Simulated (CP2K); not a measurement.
**CClF3 (SMILES FC(F)(F)Cl) at MNDO**

What is the energy change on altering one bond length of CClF3 at MNDO? 

The calculation is run with CP2K 2026.2.

1 further run of the same task is left out (it didn't finish).

**The experiment to reproduce.**

NIST CCCBDB quotes, for the gas: dipole moment 0.5 D.

The runs below are set against these values where they give the same quantity.

## Step 1: The molecule

CClF3: 5 atoms, total charge 0, spin state singlet. SMILES: `FC(F)(F)Cl`. Geometry: relaxed at PBE0-D4/def2-TZVP.

Bond lengths: F1–C2 1.322 Å, C2–F3 1.322 Å, C2–F4 1.322 Å, C2–Cl5 1.756 Å. Angles: F1–C2–F3 108.7°, F1–C2–F4 108.7°, F1–C2–Cl5 110.2°, F3–C2–F4 108.7°, F3–C2–Cl5 110.2°, F4–C2–Cl5 110.2°.

## Step 2: Energy and forces at MNDO

Contents of gas.inp:

```
&global
   project_name gas
   run_type ENERGY_FORCE
   print_level MEDIUM
&end global

&force_eval
   method Quickstep
   &dft
      # Quickstep
      &qs
         method MNDO
         eps_default 1.0E-10
         &se
            &coulomb
               cutoff [angstrom] 50
               rc_range [angstrom] 0
            &end coulomb
            &exchange
               cutoff [angstrom] 50
               rc_range [angstrom] 0
            &end exchange
         &end se
      &end qs
      # cluster boundary conditions
      &poisson
         periodic NONE
         poisson_solver ANALYTIC
      &end poisson
      &scf
         scf_guess ATOMIC
         eps_scf 1.0E-06
         max_scf 30
         &ot
            minimizer DIIS
            preconditioner FULL_SINGLE_INVERSE
         &end ot
         &outer_scf
            eps_scf 1.0E-06
            max_scf 8
         &end outer_scf
      &end scf
      # extra output
      &print
         &moments
            periodic F
            reference COM
            max_moment 1
         &end moments
         &mo_cubes
            nlumo 1
            nhomo -1
            write_cube F
         &end mo_cubes
         &hirshfeld OFF
         &end hirshfeld
      &end print
   &end dft
   # structure
   &subsys
      &cell
         abc 14.1 14.5 14.1
         periodic NONE
      &end cell
      &coord
         SCALED T
         F    0.53068440   0.48530690   0.57390426
         C    0.51537234   0.47830000   0.48170567
         F    0.42690426   0.45125862   0.46800355
         F    0.57309574   0.41509310   0.44662766
         Cl   0.53512411   0.58490690   0.42609574
      &end coord
   &end subsys
   # extra output
   &print
      &forces ON
      &end forces
   &end print
&end force_eval
```

The run is started by

```bash
$ OMP_NUM_THREADS=1 cp2k.psmp gas.inp > gas.out
```

The program printed:

```text
CP2K| version string:                                       CP2K version 2026.2
[...]
 GLOBAL| Method name                                                        CP2K
[...]
 GLOBAL| Run type                                                   ENERGY_FORCE
[...]
                             - Atoms:                                          5
[...]
                             - Spherical basis functions:                     20
[...]
 Number of electrons:                                                         32
[...]
     1 OT DIIS     0.80E-01    0.0     0.34340809       -66.2057352232 -6.62E+01
[...]
    13 OT DIIS     0.80E-01    0.0     0.00000077       -70.6139488399 -2.23E-10
  *** SCF run converged in    13 steps ***
  Core-core repulsion energy [eV]:                           2664.45375411796704
  Core Hamiltonian energy [eV]:                             -3243.39532924521563
  Two-electron integral energy [eV]:                        -2685.12338476672448
  Electronic energy [eV]:                                   -4585.95702162857742
  Total energy [eV]:                                        -1921.50326751061061
  Atomic reference energy [eV]:                              1914.79467606117987
  Heat of formation [kcal/mol]:                              -154.70380626141838
[...]
 SE_DIPOLE| Moment [Debye]         -0.08491405      -0.46975151       0.23811922
 SE_DIPOLE| Derivative [a.u.]       0.00000000       0.00000000       0.00000000
 *** WARNING in qs_scf_post_se.F:140 :: Printing of MO cube files not ***
 *** implemented for Semi-Empirical method.                           ***
 ENERGY| Total FORCE_EVAL ( QS ) energy [hartree]            -70.613948839968984
 FORCES| Atomic forces [hartree/bohr]
 FORCES|   Atom     x               y               z               |f|
 FORCES|      1  6.86171207E-03 -6.44189164E-04  4.80071540E-02   4.84993289E-02
 FORCES|      2 -5.06467228E-04 -2.63810212E-03  1.28665623E-03   2.97851911E-03
 FORCES|      3 -4.47047405E-02 -1.80467338E-02 -4.66392085E-03   4.84350140E-02
 FORCES|      4  2.79191489E-02 -3.65165876E-02 -1.52845525E-02   4.84412798E-02
 FORCES|      5  1.04303467E-02  5.78456127E-02 -2.93453369E-02   6.56966958E-02
 FORCES| Sum    -8.04911693E-16 -2.22044605E-16  1.55431223E-15
 FORCES| Total atomic force                                       1.76439031E-15
[...]
```

Wall time 0.44 s (1 thread of Arm Neoverse V2, shared host).

## Step 3: The distorted shape

Contents of job.inp:

```
&GLOBAL
  PROJECT job
  RUN_TYPE ENERGY_FORCE
  PRINT_LEVEL MEDIUM
&END
&FORCE_EVAL
  METHOD QS
  &DFT
    CHARGE 0
    MULTIPLICITY 1
    &QS
      METHOD MNDO
      EPS_DEFAULT 1.0E-10
      &SE
        &COULOMB
          CUTOFF [angstrom] 50
          RC_RANGE [angstrom] 0
        &END
        &EXCHANGE
          CUTOFF [angstrom] 50
          RC_RANGE [angstrom] 0
        &END
      &END
    &END
    &POISSON
      PERIODIC NONE
      POISSON_SOLVER ANALYTIC
    &END
    &SCF
      SCF_GUESS ATOMIC
      EPS_SCF 1.0E-06
      MAX_SCF 30
      &OT ON
        MINIMIZER DIIS
        PRECONDITIONER FULL_SINGLE_INVERSE
      &END
      &OUTER_SCF
        EPS_SCF 1.0E-06
        MAX_SCF 8
      &END
    &END
    &PRINT
      &MOMENTS
        PERIODIC F
        REFERENCE COM
        MAX_MOMENT 1
      &END
      &MO_CUBES
        NLUMO 1
        NHOMO -1
        WRITE_CUBE F
      &END
      &HIRSHFELD OFF
      &END
    &END
  &END
  &SUBSYS
    &CELL
      ABC [angstrom] 14 14.4 14.1
      PERIODIC NONE
    &END
    &COORD
      SCALED T
      F    0.53380989   0.48202309   0.57390426
      C    0.51838846   0.47496753   0.48170567
      F    0.42928846   0.44773837   0.46800355
      F    0.57071154   0.41768524   0.45013489
      Cl   0.53828132   0.58231476   0.42609574
    &END
  &END
  &PRINT
    &FORCES ON
    &END
  &END
&END
```

The run is started by

```bash
$ OMP_NUM_THREADS=1 cp2k.psmp -i job.inp -o job.out
```

The program printed:

```text
CP2K| version string:                                       CP2K version 2026.2
[...]
 GLOBAL| Method name                                                        CP2K
[...]
 GLOBAL| Run type                                                   ENERGY_FORCE
[...]
                             - Atoms:                                          5
[...]
                             - Spherical basis functions:                     20
[...]
 Number of electrons:                                                         32
[...]
     1 OT DIIS     0.80E-01    0.0     0.34549881       -66.0780424336 -6.61E+01
[...]
    11 OT DIIS     0.80E-01    0.0     0.00000076       -70.5676677426 -9.62E-11
  *** SCF run converged in    11 steps ***
  Core-core repulsion energy [eV]:                           2723.27406985285006
  Core Hamiltonian energy [eV]:                             -3248.79095861604992
  Two-electron integral energy [eV]:                        -2789.45401208786325
  Electronic energy [eV]:                                   -4643.51796465998177
  Total energy [eV]:                                        -1920.24389480713148
  Atomic reference energy [eV]:                              1914.79467606117987
  Heat of formation [kcal/mol]:                              -125.66197949366914
[...]
 SE_DIPOLE| Moment [Debye]         -0.37805347       0.01785827       0.36414887
 SE_DIPOLE| Derivative [a.u.]       0.00000000       0.00000000       0.00000000
 *** WARNING in qs_scf_post_se.F:140 :: Printing of MO cube files not ***
 *** implemented for Semi-Empirical method.                           ***
 ENERGY| Total FORCE_EVAL ( QS ) energy [hartree]            -70.567667742688741
 FORCES| Atomic forces [hartree/bohr]
 FORCES|   Atom     x               y               z               |f|
 FORCES|      1  1.37526528E-03  1.20809826E-02  7.54826250E-02   7.64556615E-02
 FORCES|      2 -1.54811793E-01  1.72707872E-01  9.45308788E-02   2.50461150E-01
 FORCES|      3 -7.51008245E-02 -1.37269407E-02 -2.61041396E-03   7.63896394E-02
 FORCES|      4  2.20647362E-01 -2.47369994E-01 -1.34443435E-01   3.57704081E-01
 FORCES|      5  7.88999089E-03  7.63080804E-02 -3.29596548E-02   8.34955923E-02
 FORCES| Sum     1.11022302E-15 -8.88178420E-16  0.00000000E+00
 FORCES| Total atomic force                                       1.42177919E-15
[...]
```

Run time: 0.42 s. Hardware: 1 thread of Arm Neoverse V2, shared host.

## Step 4: Outcome

At MNDO:

| quantity | value |
| --- | --- |
| first shape: total energy | -70.61395 Eh |
| first shape: dipole moment | 0.53 D |
| first shape: heat of formation at this unrelaxed shape | -154.7 kcal/mol |
| first shape: largest force on an atom | 3.378 eV/Å |
| distorted shape: total energy | -70.56767 Eh |
| distorted shape: dipole moment | 0.53 D |
| distorted shape: heat of formation at this unrelaxed shape | -125.7 kcal/mol |
| distorted shape: largest force on an atom | 18.394 eV/Å |
| energy change with the C2–F4 bond shortened from 1.322 to 1.190 Å | 1.259 eV |

With the C2–F4 bond shortened from 1.322 to 1.190 Å the energy rises by 1.26 eV (122 kJ/mol). The first shape isn't relaxed at this level, so the change isn't measured from a minimum. The largest force (first shape) is 3.38 eV/Å: the shape isn't a stationary point for this species at this level. Experiment gives 0.50 D for the dipole moment (NIST CCCBDB), so the computed value is 0.03 D (7 %) too high.
